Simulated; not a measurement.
# BP (triplet): one geometry, many settings at distance B1–P2 = 2.375 Å, part 2 of 2

Gaussian basis; the settings change from run to run. The steps go on from the part before.

**5. CCSDT on UHF/6-31G**

File in.yaml:

```yaml
crystal:
  periodic: [false, false, false]
  atoms:
    - {symbol: B, position_ang: [0.000000, 0.000000, 0.000000]}
    - {symbol: P, position_ang: [0.000000, 0.000000, 2.375000]}
basis:
  gaussian: {orbitals: 6-31G}
magnetization: {spin_polarized: true, initial_magnetization: 2}
correlation: {method: ccsdt, electrons: all}
```

On the command line:

```
$ dft run in.yaml --threads 1 --pin off --events-out ev --progress --plain --max-ram 2393MiB
```

What it wrote:

```text
Functional definition: HF
  name "HF"
  cite "Fock, Z. Phys. 61, 126 (1930) doi:10.1007/BF01340294"
  parent pbe
  exchange = exact_x
  correlation = 0
447 factors; integrals over basis functions are off by at most 8.5e-8 eV
mean field evaluation 1: about -9935.1968 eV, gradient 1.1e1 eV
mean field evaluation 2: about -9935.2152 eV, gradient 1.1e1 eV
mean field evaluation 4: about -9937.0667 eV, gradient 1.9e0 eV
mean field evaluation 8: about -9937.2410 eV, gradient 3.7e-1 eV
mean field evaluation 16: about -9937.7849 eV, gradient 4.4e-1 eV
mean field evaluation 32: about -9938.1493 eV, gradient 9.2e-2 eV
mean field evaluation 64: about -9937.2385 eV, gradient 4.4e-1 eV
mean field evaluation 96: about -9937.2623 eV, gradient 5.4e-1 eV
mean field evaluation 128: about -9937.2805 eV, gradient 1.0e0 eV
mean field evaluation 160: about -9936.9489 eV, gradient 3.6e0 eV
mean field evaluation 192: about -9938.0499 eV, gradient 5.7e-1 eV
mean field evaluation 224: about -9928.7568 eV, gradient 1.5e1 eV
mean field evaluation 256: about -9936.0814 eV, gradient 4.7e0 eV
mean field evaluation 288: about -9938.1095 eV, gradient 3.9e-1 eV
mean field evaluation 320: about -9938.1494 eV, gradient 1.3e-1 eV
mean field evaluation 352: about -9938.1379 eV, gradient 3.5e-1 eV
mean field evaluation 384: about -9935.2400 eV, gradient 9.5e-1 eV
mean field evaluation 416: about -9938.0592 eV, gradient 1.2e-4 eV
mean field evaluation 448: about -9931.3470 eV, gradient 1.0e1 eV
mean field evaluation 480: about -9937.2480 eV, gradient 3.5e-1 eV
mean field evaluation 512: about -9936.8350 eV, gradient 3.0e0 eV
mean field evaluation 544: about -9932.7138 eV, gradient 2.1e1 eV
mean field evaluation 576: about -9937.2040 eV, gradient 3.4e-1 eV
mean field evaluation 608: about -9937.1912 eV, gradient 3.4e-1 eV
mean field evaluation 640: about -9937.1993 eV, gradient 2.9e-1 eV
mean field evaluation 672: about -9936.0441 eV, gradient 2.2e0 eV
mean field evaluation 704: about -9936.7265 eV, gradient 3.6e-3 eV
mean field evaluation 736: about -9937.5523 eV, gradient 1.3e0 eV
mean field evaluation 768: about -9937.7894 eV, gradient 2.6e-4 eV
mean field evaluation 800: about -9937.2032 eV, gradient 8.0e-2 eV
mean field evaluation 832: about -9936.6377 eV, gradient 1.7e0 eV
mean field evaluation 864: about -9936.6403 eV, gradient 1.8e0 eV
mean field evaluation 896: about -9936.3483 eV, gradient 7.7e-1 eV
mean field evaluation 928: about -9935.3628 eV, gradient 1.7e-1 eV
mean field evaluation 960: about -9936.0947 eV, gradient 1.9e0 eV
mean field evaluation 992: about -9936.5870 eV, gradient 9.6e-1 eV
mean field evaluation 1024: about -9934.5462 eV, gradient 1.0e-1 eV
mean field evaluation 1056: about -9936.0097 eV, gradient 2.1e0 eV
mean field evaluation 1088: about -9937.2786 eV, gradient 6.2e-1 eV
mean field evaluation 1120: about -9935.4978 eV, gradient 8.9e-1 eV
mean field evaluation 1152: about -9934.5439 eV, gradient 1.8e-1 eV
mean field evaluation 1184: about -9935.2838 eV, gradient 1.2e-1 eV
mean field evaluation 1216: about -9937.2795 eV, gradient 1.8e0 eV
mean field evaluation 1248: about -9935.0932 eV, gradient 2.0e-1 eV
mean field evaluation 1280: about -9934.3299 eV, gradient 6.1e0 eV
mean field evaluation 1312: about -9936.7264 eV, gradient 3.8e-2 eV
mean field evaluation 1344: about -9936.5208 eV, gradient 8.0e-3 eV
mean field evaluation 1376: about -9937.7894 eV, gradient 4.0e-4 eV
mean field evaluation 1408: about -9937.1155 eV, gradient 9.3e-1 eV
mean field evaluation 1440: about -9937.2106 eV, gradient 2.8e-1 eV
mean field evaluation 1472: about -9937.1602 eV, gradient 7.4e-1 eV
mean field evaluation 1504: about -9933.7397 eV, gradient 1.0e1 eV
mean field evaluation 1536: about -9936.7265 eV, gradient 2.4e-6 eV
mean field evaluation 1568: about -9932.3922 eV, gradient 1.2e1 eV
mean field evaluation 1600: about -9936.8912 eV, gradient 2.6e0 eV
mean field evaluation 1632: about -9937.1931 eV, gradient 5.2e-1 eV
mean field -9938.14969301 eV, -365.2202648984 hartree, gradient 2.8e-6 eV, S^2 2.467713; 21 other end points of the search recorded, 0 dependent functions left out
determinant -9938.14969301 eV, -365.2202648984 hartree, with singles and doubles -9940.62171536 eV, -365.3111100443 hartree
determinant -9937.78940750 eV, -365.2070246502 hartree, with singles and doubles -9940.22806272 eV, -365.2966435762 hartree
determinant -9937.20499363 eV, -365.1855478363 hartree, with singles and doubles -9940.13947430 eV, -365.2933880121 hartree
determinant -9936.72647602 eV, -365.1679626386 hartree, with singles and doubles -9938.93452974 eV, -365.2491071162 hartree
determinant -9936.52078769 eV, -365.1604037320 hartree, with singles and doubles -9938.74018988 eV, -365.2419652582 hartree
determinant -9935.36735610 eV, -365.1180159027 hartree, with singles and doubles -9937.64742223 eV, -365.2018067878 hartree
determinant -9935.29034341 eV, -365.1151857388 hartree, with singles and doubles -9937.77658943 eV, -365.2065535945 hartree
determinant -9935.09281162 eV, -365.1079265791 hartree, with singles and doubles -9937.42238040 eV, -365.1935366529 hartree
determinant -9938.14969301 eV, -365.2202648984 hartree, with singles and doubles -9940.69670882 eV, -365.3138660028 hartree
determinant -9937.78940750 eV, -365.2070246502 hartree, with singles and doubles -9940.31445280 eV, -365.2998183534 hartree
determinant -9937.20499363 eV, -365.1855478363 hartree, with singles and doubles -9940.26318165 eV, -365.2979341733 hartree
determinant -9938.05923177 eV, -365.2169405090 hartree, with singles and doubles -9940.69846559 eV, -365.3139305632 hartree
reference -9938.14969301 eV, -365.2202648984 hartree; 11, 9 occupied and 11, 13 virtual orbitals, 447 factors
second order -1.53187560 eV of doubles, -0.00000000 eV of singles
cycle   1  -1.92907906 eV  change   -4.0e-1 eV  update   8.9e-2
cycle   2  -2.26830018 eV  change   -3.4e-1 eV  update   5.7e-2
cycle   3  -2.43968611 eV  change   -1.7e-1 eV  update   4.0e-2
cycle   4  -2.51163401 eV  change   -7.2e-2 eV  update   2.7e-2
cycle   5  -2.54850568 eV  change   -3.7e-2 eV  update   1.9e-2
cycle   6  -2.58443951 eV  change   -3.6e-2 eV  update   1.5e-2
cycle   7  -2.59356444 eV  change   -9.1e-3 eV  update   1.1e-2
cycle   8  -2.60764454 eV  change   -1.4e-2 eV  update   9.2e-3
cycle   9  -2.62957272 eV  change   -2.2e-2 eV  update   7.3e-3
cycle  10  -2.62637937 eV  change    3.2e-3 eV  update   5.8e-3
cycle  11  -2.62956671 eV  change   -3.2e-3 eV  update   4.7e-3
cycle  12  -2.63315511 eV  change   -3.6e-3 eV  update   3.9e-3
cycle  13  -2.63834110 eV  change   -5.2e-3 eV  update   3.3e-3
cycle  14  -2.64094059 eV  change   -2.6e-3 eV  update   2.7e-3
cycle  15  -2.64076089 eV  change    1.8e-4 eV  update   2.4e-3
cycle  16  -2.64000502 eV  change    7.6e-4 eV  update   2.1e-3
cycle  17  -2.64113145 eV  change   -1.1e-3 eV  update   1.9e-3
cycle  18  -2.64322506 eV  change   -2.1e-3 eV  update   1.6e-3
cycle  19  -2.64584486 eV  change   -2.6e-3 eV  update   1.3e-3
cycle  20  -2.64650962 eV  change   -6.6e-4 eV  update   1.0e-3
cycle  21  -2.64550663 eV  change    1.0e-3 eV  update   8.2e-4
cycle  22  -2.64447973 eV  change    1.0e-3 eV  update   6.1e-4
cycle  23  -2.64385921 eV  change    6.2e-4 eV  update   4.3e-4
cycle  24  -2.64365865 eV  change    2.0e-4 eV  update   2.9e-4
cycle  25  -2.64386177 eV  change   -2.0e-4 eV  update   1.9e-4
cycle  26  -2.64405387 eV  change   -1.9e-4 eV  update   1.4e-4
cycle  27  -2.64413797 eV  change   -8.4e-5 eV  update   1.2e-4
cycle  28  -2.64417176 eV  change   -3.4e-5 eV  update   9.2e-5
cycle  29  -2.64419701 eV  change   -2.5e-5 eV  update   7.0e-5
cycle  30  -2.64426338 eV  change   -6.6e-5 eV  update   6.1e-5
cycle  31  -2.64437271 eV  change   -1.1e-4 eV  update   4.5e-5
cycle  32  -2.64444893 eV  change   -7.6e-5 eV  update   3.0e-5
cycle  33  -2.64446935 eV  change   -2.0e-5 eV  update   2.2e-5
cycle  34  -2.64447760 eV  change   -8.2e-6 eV  update   1.9e-5
cycle  35  -2.64447273 eV  change    4.9e-6 eV  update   1.7e-5
cycle  36  -2.64446619 eV  change    6.5e-6 eV  update   1.5e-5
cycle  37  -2.64447403 eV  change   -7.8e-6 eV  update   1.3e-5
cycle  38  -2.64447902 eV  change   -5.0e-6 eV  update   1.0e-5
cycle  39  -2.64448000 eV  change   -9.7e-7 eV  update   8.6e-6
cycle  40  -2.64447520 eV  change    4.8e-6 eV  update   7.1e-6
cycle  41  -2.64447126 eV  change    3.9e-6 eV  update   5.5e-6
cycle  42  -2.64446737 eV  change    3.9e-6 eV  update   4.5e-6
cycle  43  -2.64446761 eV  change   -2.4e-7 eV  update   3.5e-6
cycle  44  -2.64446899 eV  change   -1.4e-6 eV  update   2.6e-6
cycle  45  -2.64447036 eV  change   -1.4e-6 eV  update   2.1e-6
cycle  46  -2.64447141 eV  change   -1.1e-6 eV  update   1.7e-6
cycle  47  -2.64447187 eV  change   -4.7e-7 eV  update   1.4e-6
cycle  48  -2.64447254 eV  change   -6.7e-7 eV  update   1.0e-6
cycle  49  -2.64447312 eV  change   -5.8e-7 eV  update   8.2e-7
cycle  50  -2.64447384 eV  change   -7.2e-7 eV  update   6.9e-7
cycle  51  -2.64447453 eV  change   -6.9e-7 eV  update   5.6e-7
Total energy: -9940.79416754 eV, -365.3174475448 hartree
```

Run time: 16 s. Hardware: 1 thread of Intel Xeon at 2.80GHz, shared host.

From the report: ⟨S²⟩ of the determinant 2.468 (pure triplet: 2.00); correlation -2.6445 eV; T1 0.081; largest double amplitude 0.15.

**6. The runs in one table**

```
                                  level         correlated  functions  energy (eV)   time
CCSD(T) on UHF/cc-pVTZ (relativity set)  outside noble gas         64   -9965.2611   17 s
         MRCISD+Q(relaxed)(6,6)/cc-pVDZ  outside noble gas         32   -9944.0530  2.8 s
                 CCSD(T) on ROHF/STO-3G            valence         14   -9826.4123  1.1 s
                     CCSDT on UHF/6-31G                all         22   -9940.7942   16 s
```

**7. What came out**

The summary covers parts 1 to 2.

| quantity | value |
| --- | --- |
| runs | 4 |
| quickest | CCSD(T) on ROHF/STO-3G, 1.1 s |
| slowest | CCSD(T) on UHF/cc-pVTZ (relativity set), 17 s |

In words: Total energies in different bases, with other cores or another treatment of relativity can't be set against each other. CCSD(T) on UHF/cc-pVTZ (relativity set) took 16 times as long as CCSD(T) on ROHF/STO-3G; the jobs differ in more than the method.
